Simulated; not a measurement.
# The cluster Ag2I+: one molecule under many settings

How do the results and run time of the cluster Ag2I+ respond when the settings are drawn wide?

Program: an electronic-structure code, Gaussian basis. Level of theory: the settings change from run to run. These are calculated values, not measurements.

3 further runs of the same task are left out: 3 set aside as unsound or not needed. Runs told in other sessions of the task aren't counted.

## 1. The molecule

The structure was relaxed beforehand with PBE-D4 in a triple-zeta def2 set. Ag, I take a core potential in def2 sets; no spin-orbit term is included.

3 atoms, charge 1, spin multiplicity 1.

Atoms are counted from 1 here; the program's logs count them from 0.

Bond lengths: Ag1–I3 2.630 Å, Ag2–I3 2.632 Å. Angles: Ag1–I3–Ag2 95.9°.

## 2. r2SCAN/def2-SVPD

Options: charge +2, multiplicity 2, atoms shaken by 0.03 Å, rVV10 dispersion, the search for lower states set to off.

File in.yaml:

```yaml
crystal:
  periodic: [false, false, false]
  atoms:
    - {symbol: Ag, position_ang: [1.372771, -1.477221, 0.264101]}
    - {symbol: Ag, position_ang: [-0.371842, 1.929117, -0.590317]}
    - {symbol: I, position_ang: [-1.021923, -0.474336, 0.343156]}
basis:
  gaussian: {orbitals: def2-SVPD}
total_charge: 2
magnetization: {spin_polarized: true, initial_magnetization: 1}
hamiltonian: {xc: {name: r2SCAN}, dispersion: rvv10}
scf: {lower_state_search: off}
```

Command:

```
$ dft run in.yaml --threads 4 --pin off --events-out ev --progress --plain --max-ram 3916MiB
```

Output:

```text
Functional definition: r2SCAN+rVV10
  name "r2SCAN+rVV10"
  cite "Furness, Kaplan, Ning, Perdew & Sun, J. Phys. Chem. Lett. 11, 8208 (2020) doi:10.1021/acs.jpclett.0c02405"
  cite "Furness, Kaplan, Ning, Perdew & Sun, J. Phys. Chem. Lett. 11, 9248 (2020) doi:10.1021/acs.jpclett.0c03077"
  cite "Vydrov & Van Voorhis, J. Chem. Phys. 133, 244103 (2010) doi:10.1063/1.3521275"
  cite "Sabatini, Gorni & de Gironcoli, Phys. Rev. B 87, 041108(R) (2013) doi:10.1103/PhysRevB.87.041108"
  cite "Ning et al., Phys. Rev. B 106, 075422 (2022) doi:10.1103/PhysRevB.106.075422"
  parent "r2scan"
  parameter k0 = 0.174
  parameter k1 = 0.065
  parameter a1 = 4.9479
  exchange = r2scan_x(k0 = k0, k1 = k1, a1 = a1)
  correlation = r2scan_c + rvv10(11.95, 0.0093)
these checks for a lower state are left out or cut short: stability, starts, cluster_reference, orbital_swaps, neighbouring_geometries, increment
941 factors; their error is unknown
mean field evaluation 1: about -16067.4469 eV, gradient 5.6e1 eV
mean field evaluation 2: about -15929.7417 eV, gradient 2.0e2 eV
mean field evaluation 4: about -16081.5849 eV, gradient 1.5e1 eV
mean field evaluation 8: about -16082.9279 eV, gradient 1.4e-1 eV
mean field evaluation 16: about -16082.9131 eV, gradient 9.5e-5 eV
mean field -16082.91312674 eV, -591.0361560175 hartree, gradient 7.9e-6 eV, S^2 0.754387; 0 other end points of the search recorded, 0 dependent functions left out
reference -16082.91315018 eV, -591.0361568790 hartree; 31, 30 occupied and 72, 73 virtual orbitals, 941 factors
Total energy: -16082.91315018 eV, -591.0361568790 hartree
Checks for a lower state left out: stability, starts, cluster_reference, orbital_swaps, neighbouring_geometries, increment
```

Run time: 2.1 s. Hardware: 4 threads of Intel Xeon Platinum 8488C, shared host.

⟨S²⟩ 0.754.

## 3. PBE/def2-TZVPD

Options: density fitting with def2-universal-jkfit, a grid of angular degree 23, D4 dispersion.

File in.yaml:

```yaml
crystal:
  periodic: [false, false, false]
  atoms:
    - {symbol: Ag, position_ang: [1.403115, -1.464983, 0.212393]}
    - {symbol: Ag, position_ang: [-0.381124, 1.921733, -0.569780]}
    - {symbol: I, position_ang: [-1.022001, -0.456750, 0.357378]}
basis:
  gaussian: {orbitals: def2-TZVPD, fitting: {mean_field: def2-universal-jkfit}, final_grid: {core_spheres: 8, valence_spheres: 7, degree: 23}}
total_charge: 1
hamiltonian: {xc: {name: PBE}, dispersion: d4}
scf: {omitted_lower_state_checks: [starts]}
```

Launched as before.

Output:

```text
Functional definition: PBE
  name "PBE"
  cite "Perdew, Burke & Ernzerhof, Phys. Rev. Lett. 77, 3865 (1996) doi:10.1103/PhysRevLett.77.3865"
  parent pbe
  parameter kappa = 0.804
  parameter beta = 0.06672455060314922
  exchange = pbe_x(kappa = kappa, mu = beta*pi^2/3)
  correlation = pbe_c(beta = beta)
these checks for a lower state are left out or cut short: starts
728 factors; integrals over basis functions are off by at most 1.4e0 eV
mean field evaluation 1: about -16086.3497 eV, gradient 8.3e1 eV
mean field evaluation 2: about -15996.1482 eV, gradient 2.5e2 eV
mean field evaluation 4: about -16095.1005 eV, gradient 1.9e1 eV
mean field evaluation 8: about -16096.1837 eV, gradient 1.9e-2 eV
mean field evaluation 16: about -16096.1837 eV, gradient 4.6e-5 eV
mean field -16096.18366157 eV, -591.5238391776 hartree, gradient 4.6e-5 eV, S^2 0.000000; 0 other end points of the search recorded, 0 dependent functions left out
reference -16096.18370726 eV, -591.5238408566 hartree; 31, 31 occupied and 108, 108 virtual orbitals, 728 factors
Total energy: -16096.30485487 eV, -591.5282929493 hartree
Checks for a lower state left out: starts
```

It took 0.6 s on 4 threads of Intel Xeon Platinum 8488C, shared host.

## 4. B97/def2-SVPD

File in.yaml:

```yaml
crystal:
  periodic: [false, false, false]
  atoms:
    - {symbol: Ag, position_ang: [1.403115, -1.464983, 0.212393]}
    - {symbol: Ag, position_ang: [-0.381124, 1.921733, -0.569780]}
    - {symbol: I, position_ang: [-1.022001, -0.456750, 0.357378]}
basis:
  gaussian: {orbitals: def2-SVPD}
total_charge: 1
hamiltonian: {xc: {name: B97}}
scf: {omitted_lower_state_checks: [starts]}
output: {forces: true}
```

The command is unchanged.

Output:

```text
Functional definition: B97
  name "B97"
  cite "Becke, J. Chem. Phys. 107, 8554 (1997) doi:10.1063/1.475007"
  parameter cx = 0.1943
  parameter cx0 = 0.8094
  parameter cx1 = 0.5073
  parameter cx2 = 0.7481
  parameter css0 = 0.1737
  parameter css1 = 2.3487
  parameter css2 = -2.4868
  parameter cos0 = 0.9454
  parameter cos1 = 0.7471
  parameter cos2 = -4.5961
  exchange = spin_sum(e_x_unif_s*poly(b97_u_x, cx0, cx1, cx2)) + cx*exact_x
  correlation = spin_sum(e_c_pw_same_spin*poly(b97_u_same, css0, css1, css2))
      + integral(e_c_pw_opposite_spin*poly(b97_u_opposite, cos0, cos1, cos2))
these checks for a lower state are left out or cut short: starts
1110 factors; integrals over basis functions are off by at most 2.4e-4 eV
mean field evaluation 1: about -16088.2548 eV, gradient 5.7e1 eV
mean field evaluation 2: about -16077.2913 eV, gradient 1.0e2 eV
mean field evaluation 4: about -16095.5617 eV, gradient 3.1e0 eV
mean field evaluation 8: about -16095.6596 eV, gradient 1.2e-1 eV
mean field evaluation 16: about -16095.6597 eV, gradient 9.8e-5 eV
mean field -16095.65967598 eV, -591.5045830622 hartree, gradient 1.8e-5 eV, S^2 0.000000; 0 other end points of the search recorded, 0 dependent functions left out
the calculation of the forces begins
reference -16095.65971674 eV, -591.5045845602 hartree; 31, 31 occupied and 72, 72 virtual orbitals, 1110 factors
Total energy: -16095.65971674 eV, -591.5045845602 hartree
Atom 0 at     1.403115    -1.464983     0.212393 Å, force     0.351998    -0.193535    -0.005185 eV/Å
Atom 1 at    -0.381124     1.921733    -0.569780 Å, force     0.049925     0.363868    -0.132240 eV/Å
Atom 2 at    -1.022001    -0.456750     0.357378 Å, force    -0.401924    -0.170333     0.137425 eV/Å
Dipole moment:     0.731443     0.327356    -0.255932 e Å
Checks for a lower state left out: starts
```

Run time: 3 s. Hardware: 4 threads of Intel Xeon Platinum 8488C, shared host.

Largest force 0.458 eV/Å.

## 5. All runs side by side

```csv
level,charge,multiplicity,geometry,functions,energy (eV),time
r2SCAN/def2-SVPD,2,2,shaken,103,-16082.913,2.1 s
PBE/def2-TZVPD,1,1,relaxed,139,-16096.305,0.6 s
B97/def2-SVPD,1,1,relaxed,103,-16095.660,3 s
```

## 6. Summary of results

```
                                         quantity                  value
                                             runs                      3
                                         quickest  PBE/def2-TZVPD, 0.6 s
                                          slowest     B97/def2-SVPD, 3 s
spread of total energies, same state and geometry                 0.6 eV
```

In words: Run time spans a factor of 5, from PBE/def2-TZVPD to B97/def2-SVPD. The jobs differ in tasks and options as well as level. Total energies at one charge and spin differ by 1 eV between levels, so only differences within one level mean anything. At the PBE-D4/def2-TZVP geometry and in the same state, the sound runs without point charges leave forces up to 0.46 eV/Å (B97/def2-SVPD).
